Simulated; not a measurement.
# C2H4O2: levels of theory

Aim: for C2H4O2, compare levels of theory; the runs are relaxing the atoms and saddle search.

Method: Hartree-Fock, Gaussian basis 6-31g*, and further levels as typed in the inputs.

2 further runs of the same task are left out: 2 that didn't finish.

**What is known from experiment.**

Acetic acid, CH₃COOH: gas-phase and matrix-isolation measurements

Gas-phase ¹H NMR gives both a property of the single molecule and the energetics of its pairing. In the monomer the OH proton resonates 3.76 ppm from the CH₃ protons, a difference obtained by extrapolating vapour data at 423 K to zero pressure [1]. A global fit to shifts measured between 25 and 100 °C gives, per mole of cyclic dimer formed, an enthalpy of −15.4 ± 0.5 kcal/mol and an entropy of −36.6 ± 1.5 cal/(mol K) at 1 atm; the fit is worse at lower temperature [1].

Earlier infrared, vapour-density and thermal-conductivity work, quoted in the same paper, puts the dimerisation enthalpy at about −15 kcal/mol [1], in agreement with the NMR result.

Infrared spectroscopy of acetic acid in solid xenon at 10 K shows a narrow band at 3535 cm⁻¹, assigned to the O–H stretch of isolated molecules, with DFT simulations aiding the band identification [2]. Anharmonicity places this fundamental below the harmonic frequency by roughly 200 cm⁻¹.

The vacuum-ultraviolet absorption spectrum of the gas has a band maximum near 148.5 nm, a value quoted from earlier work [2]. This is not an adiabatic excitation energy.

Gas-phase ion energetics, also quoted from earlier work, give a first ionisation energy of 10.62 ± 0.02 eV and a proton affinity of 783 ± 1 kJ/mol, the latter for protonation at the carbonyl oxygen [3].

Sources

[1] "Dimerization of Acetic Acid in the Gas Phase—NMR Experiments and Quantum-Chemical Calculations" (2020, doi:10.3390/molecules25092150)
[2] "UV-photoprocessing of acetic acid (CH3COOH)-bearing interstellar ice analogs" (2023, arXiv:2312.01845)
[3] "Proton affinities and ion enthalpies" (2017, doi:10.1177/1469066717728451)

This is context; the session makes no direct comparison.

## 1. The structure to begin with

Bond lengths: C1–C2 1.493 Å, C2–O3 1.219 Å, C2–O4 1.346 Å, C1–H5 1.094 Å, C1–H6 1.093 Å, C1–H7 1.093 Å, O4–H8 0.980 Å. Angles: C1–C2–O3 126.6°, C1–C2–O4 112.4°, O3–C2–O4 121.0°, C2–C1–H5 109.3°, C2–C1–H6 109.8°, C2–C1–H7 109.8°, H5–C1–H6 108.6°, H5–C1–H7 108.6°, H6–C1–H7 110.6°, C2–O4–H8 104.1°.

Structure file:

```xyz
8

C    -0.9578   -0.0118    0.1035
C     0.5002    0.2644   -0.0595
O     1.0268    1.3606   -0.1395
O     1.2332   -0.8628   -0.1147
H    -1.5031    0.9354    0.1423
H    -1.3229   -0.5902   -0.7487
H    -1.1302   -0.5524    1.0374
H     2.1538   -0.5432   -0.2208
```

## 2. Relaxing the atoms: C2H4O2

input.yaml

```yaml
relax:
  f_tol: 0.001
  max_steps: 200
crystal:
  periodic: [false, false, false]
  atoms:
    - { symbol: C, position_ang: [-0.95777, -0.01185, 0.10354] }
    - { symbol: C, position_ang: [0.50019, 0.26442, -0.05954] }
    - { symbol: O, position_ang: [1.02682, 1.36061, -0.13954] }
    - { symbol: O, position_ang: [1.23323, -0.86281, -0.11474] }
    - { symbol: H, position_ang: [-1.50313, 0.93536, 0.14232] }
    - { symbol: H, position_ang: [-1.32286, -0.59018, -0.74872] }
    - { symbol: H, position_ang: [-1.13023, -0.5524, 1.03745] }
    - { symbol: H, position_ang: [2.15375, -0.54315, -0.22078] }
basis:
  gaussian: { orbitals: "6-31g*" }
hamiltonian:
  xc: hf
```

Started as:

```bash
$ dft run input.yaml --threads 4 --pin off --max-ram 16384MiB --backend cpu --events-out ev --progress --plain --runs-dir out
```

Log (excerpt; [...] marks lines left out):

```text
Warning: RAYON_NUM_THREADS=4 ignored (pool sized by the plan → 4); use --threads N
[...]
Functional definition: HF
[...]
738 factors; integrals over basis functions are off by at most 3.9e-4 eV
[...]
mean field -6198.94306621 eV, -227.8069558886 hartree, gradient 1.5e-5 eV, S^2 0.000000; 0 other end points of the search recorded, 0 dependent functions left out
[...]
reference -6198.94306621 eV, -227.8069558886 hartree; 16, 16 occupied and 52, 52 virtual orbitals, 738 factors
relax step   1: F+E_penalty+E_count = -6198.94306621 eV  Δ(F+E_penalty+E_count) = +0.000e0 eV  max|allowed force component| = 2.584e0 eV/Å  Δτ_max = 0.0000 Å  (31 SCF iters, accepted)
[...]
relax step   3: F+E_penalty+E_count = -6199.04182977 eV  Δ(F+E_penalty+E_count) = -7.179e-3 eV  max|allowed force component| = 9.955e-2 eV/Å  Δτ_max = 0.0168 Å  (25 SCF iters, accepted)
[...]
relax step   5: F+E_penalty+E_count = -6199.04307115 eV  Δ(F+E_penalty+E_count) = -1.241e-3 eV  max|allowed force component| = 5.030e-2 eV/Å  Δτ_max = 0.0084 Å  (26 SCF iters, accepted)
[...]
relax step   7: F+E_penalty+E_count = -6199.04346039 eV  Δ(F+E_penalty+E_count) = -4.693e-5 eV  max|allowed force component| = 8.597e-3 eV/Å  Δτ_max = 0.0017 Å  (26 SCF iters, accepted)
[...]
relax step   9: F+E_penalty+E_count = -6199.04346304 eV  Δ(F+E_penalty+E_count) = -6.085e-10 eV  max|allowed force component| = 2.074e-3 eV/Å  Δτ_max = 0.0000 Å  (16 SCF iters, accepted)
[...]
relax step  10: F+E_penalty+E_count = -6199.04346267 eV  Δ(F+E_penalty+E_count) = +3.740e-7 eV  max|allowed force component| = 5.013e-3 eV/Å  Δτ_max = 0.0003 Å  (18 SCF iters, rejected (line search))
[...]
relax step  11: F+E_penalty+E_count = -6199.04346315 eV  Δ(F+E_penalty+E_count) = -1.006e-7 eV  max|allowed force component| = 4.764e-4 eV/Å  Δτ_max = 0.0001 Å  (17 SCF iters, accepted)
738 factors; integrals over basis functions are off by at most 3.7e-4 eV
[...]
mean field -6199.04346315 eV, -227.8106454080 hartree, gradient 2.2e-5 eV, S^2 0.000000; 1 other end points of the search recorded, 0 dependent functions left out
[...]
reference -6199.04346315 eV, -227.8106454080 hartree; 16, 16 occupied and 52, 52 virtual orbitals, 738 factors
Total energy: -6199.04346315 eV, -227.8106454080 hartree
Atom 0 at    -0.956532     0.003149     0.103059 Å, force     0.000085    -0.000003     0.000476 eV/Å
Atom 1 at     0.509059     0.287513    -0.061027 Å, force     0.000010     0.000326    -0.000461 eV/Å
Atom 2 at     1.003108     1.364084    -0.137128 Å, force    -0.000109    -0.000217     0.000092 eV/Å
Atom 3 at     1.228281    -0.832544    -0.114820 Å, force     0.000076    -0.000092     0.000115 eV/Å
Atom 4 at    -1.503335     0.933004     0.142472 Å, force     0.000034    -0.000036    -0.000046 eV/Å
Atom 5 at    -1.306066    -0.600149    -0.726753 Å, force     0.000323     0.000042    -0.000103 eV/Å
Atom 6 at    -1.118264    -0.563446     1.012751 Å, force    -0.000338    -0.000023     0.000040 eV/Å
Atom 7 at     2.143751    -0.591611    -0.218564 Å, force    -0.000081     0.000002    -0.000114 eV/Å
Dipole moment:    -0.133609    -0.347866     0.021816 e Å
```

It took 4.1 s on 4 threads of Intel Xeon Platinum 8375C at 2.90GHz (Ice Lake), shared host; peak memory 0.13 GiB.

Relaxation path:

| step | energy from step 1 (eV) | largest force component (eV/Å) |
| --- | --- | --- |
| 1 | 0.0000 | 2.5842 |
| 2 | -0.0916 | 0.4125 |
| 3 | -0.0988 | 0.0995 |
| 4 | -0.0985 | 0.4158 |
| 5 | -0.1000 | 0.0503 |
| 6 | -0.1003 | 0.0453 |
| 7 | -0.1004 | 0.0086 |
| 8 | -0.1004 | 0.0021 |
| 9 | -0.1004 | 0.0021 |
| 10 | -0.1004 | 0.0050 |
| 11 | -0.1004 | 0.0005 |

Step 1 is the start. Steps 4, 10 were tried and not accepted.

Before: Bond lengths: C1–C2 1.493 Å, C2–O3 1.219 Å, C2–O4 1.346 Å, C1–H5 1.094 Å, C1–H6 1.093 Å, C1–H7 1.093 Å, O4–H8 0.980 Å. Angles: C1–C2–O3 126.6°, C1–C2–O4 112.4°, O3–C2–O4 121.0°, C2–C1–H5 109.3°, C2–C1–H6 109.8°, C2–C1–H7 109.8°, H5–C1–H6 108.6°, H5–C1–H7 108.6°, H6–C1–H7 110.6°, C2–O4–H8 104.1°.

After: Bond lengths: C1–C2 1.502 Å, C2–O3 1.187 Å, C2–O4 1.332 Å, C1–H5 1.079 Å, C1–H6 1.084 Å, C1–H7 1.084 Å, O4–H8 0.952 Å. Angles: C1–C2–O3 125.8°, C1–C2–O4 111.8°, O3–C2–O4 122.4°, C2–C1–H5 109.6°, C2–C1–H6 109.7°, C2–C1–H7 109.7°, H5–C1–H6 110.1°, H5–C1–H7 110.1°, H6–C1–H7 107.7°, C2–O4–H8 108.1°.

## 3. Saddle search

It takes the final geometry of step 2: a group of atoms is turned.

input.yaml

```yaml
crystal:
  periodic: [false, false, false]
  atoms:
    - { symbol: C, position_ang: [-0.95653248, 0.00314926, 0.10305893] }
    - { symbol: C, position_ang: [0.50905868, 0.28751277, -0.06102665] }
    - { symbol: O, position_ang: [1.0031079, 1.36408369, -0.1371281] }
    - { symbol: O, position_ang: [1.22828067, -0.83254432, -0.1148204] }
    - { symbol: H, position_ang: [-1.50091417, 0.41539505, -0.7329305] }
    - { symbol: H, position_ang: [-1.11607075, -1.0673491, 0.16059558] }
    - { symbol: H, position_ang: [-1.31078443, 0.43880911, 1.03011531] }
    - { symbol: H, position_ang: [2.14375116, -0.59161068, -0.21856418] }
basis:
  gaussian: { orbitals: "6-31g*" }
hamiltonian:
  xc: hf
saddle:
  mode_guess:
    - [0.0, 0.0, 0.0]
    - [0.0, 0.0, 0.0]
    - [0.0, 0.0, 0.0]
    - [0.0, 0.0, 0.0]
    - [0.11117, -0.88911, -0.51238]
    - [0.11327, 0.00536, 1.02176]
    - [-0.22089, 0.85538, -0.52574]
    - [0.0, 0.0, 0.0]
  f_tol: 0.001
```

Started as:

```bash
$ dft run input.yaml --threads 4 --pin off --max-ram 16384MiB --backend cpu --events-out ev --progress --plain --runs-dir out
```

Log (excerpt; [...] marks lines left out):

```text
Warning: RAYON_NUM_THREADS=4 ignored (pool sized by the plan → 4); use --threads N
[...]
[... 1 set-up line as earlier in the session ...]
[...]
737 factors; integrals over basis functions are off by at most 4.0e-4 eV
[...]
mean field -6199.00379866 eV, -227.8091877649 hartree, gradient 1.1e-5 eV, S^2 0.000000; 0 other end points of the search recorded, 0 dependent functions left out
[...]
reference -6199.00379866 eV, -227.8091877649 hartree; 16, 16 occupied and 52, 52 virtual orbitals, 737 factors
[...]
737 factors; integrals over basis functions are off by at most 4.0e-4 eV
[...]
mean field -6199.00369327 eV, -227.8091838922 hartree, gradient 1.3e-6 eV, S^2 0.000000; 0 other end points of the search recorded, 0 dependent functions left out
[...]
reference -6199.00369327 eV, -227.8091838922 hartree; 16, 16 occupied and 52, 52 virtual orbitals, 737 factors
[...]
737 factors; integrals over basis functions are off by at most 3.9e-4 eV
[...]
mean field -6199.01658698 eV, -227.8096577273 hartree, gradient 1.3e-6 eV, S^2 0.000000; 0 other end points of the search recorded, 0 dependent functions left out
[...]
reference -6199.01658698 eV, -227.8096577273 hartree; 16, 16 occupied and 52, 52 virtual orbitals, 737 factors
[...]
737 factors; integrals over basis functions are off by at most 4.0e-4 eV
mean field -6199.01692754 eV, -227.8096702426 hartree, gradient 1.2e-6 eV, S^2 0.000000; 0 other end points of the search recorded, 0 dependent functions left out
[...]
reference -6199.01692754 eV, -227.8096702426 hartree; 16, 16 occupied and 52, 52 virtual orbitals, 737 factors
[...]
737 factors; integrals over basis functions are off by at most 4.0e-4 eV
mean field -6199.01701693 eV, -227.8096735274 hartree, gradient 1.2e-6 eV, S^2 0.000000; 0 other end points of the search recorded, 0 dependent functions left out
[...]
reference -6199.01701693 eV, -227.8096735274 hartree; 16, 16 occupied and 52, 52 virtual orbitals, 737 factors
[...]
737 factors; integrals over basis functions are off by at most 4.0e-4 eV
```

## 4. The output, continued: hf1-ts

The log, continued (excerpt; [...] marks lines left out):

```text
mean field -6199.01717691 eV, -227.8096794067 hartree, gradient 1.2e-6 eV, S^2 0.000000; 0 other end points of the search recorded, 0 dependent functions left out
[...]
reference -6199.01717691 eV, -227.8096794067 hartree; 16, 16 occupied and 52, 52 virtual orbitals, 737 factors
[...]
737 factors; integrals over basis functions are off by at most 3.9e-4 eV
[...]
mean field -6199.01713767 eV, -227.8096779647 hartree, gradient 1.2e-6 eV, S^2 0.000000; 0 other end points of the search recorded, 0 dependent functions left out
[...]
reference -6199.01713767 eV, -227.8096779647 hartree; 16, 16 occupied and 52, 52 virtual orbitals, 737 factors
[...]
737 factors; integrals over basis functions are off by at most 4.0e-4 eV
mean field -6199.01703434 eV, -227.8096741673 hartree, gradient 1.3e-6 eV, S^2 0.000000; 0 other end points of the search recorded, 0 dependent functions left out
[...]
Total energy: -6199.01745397 eV, -227.8096895885 hartree
Atom 0 at    -0.956158    -0.015972     0.109493 Å, force     0.000001    -0.000014     0.000086 eV/Å
Atom 1 at     0.511431     0.269722    -0.058622 Å, force     0.000024     0.000065    -0.000018 eV/Å
Atom 2 at     0.984026     1.356760    -0.134449 Å, force    -0.000088    -0.000035     0.000001 eV/Å
Atom 3 at     1.250956    -0.833909    -0.116090 Å, force     0.000056    -0.000044     0.000159 eV/Å
Atom 4 at    -1.492871     0.426503    -0.720923 Å, force     0.000058     0.000075    -0.000072 eV/Å
Atom 5 at    -1.157664    -1.075963     0.154687 Å, force     0.000035     0.000054     0.000015 eV/Å
Atom 6 at    -1.301022     0.464134     1.017245 Å, force    -0.000068    -0.000072    -0.000020 eV/Å
Atom 7 at     2.161198    -0.573829    -0.222040 Å, force    -0.000018    -0.000030    -0.000150 eV/Å
Dipole moment:    -0.135160    -0.335998     0.022285 e Å
```

It took 24 s on 4 threads of Intel Xeon Platinum 8375C at 2.90GHz (Ice Lake), shared host; peak memory 0.13 GiB.

[end of part 1 of 2]
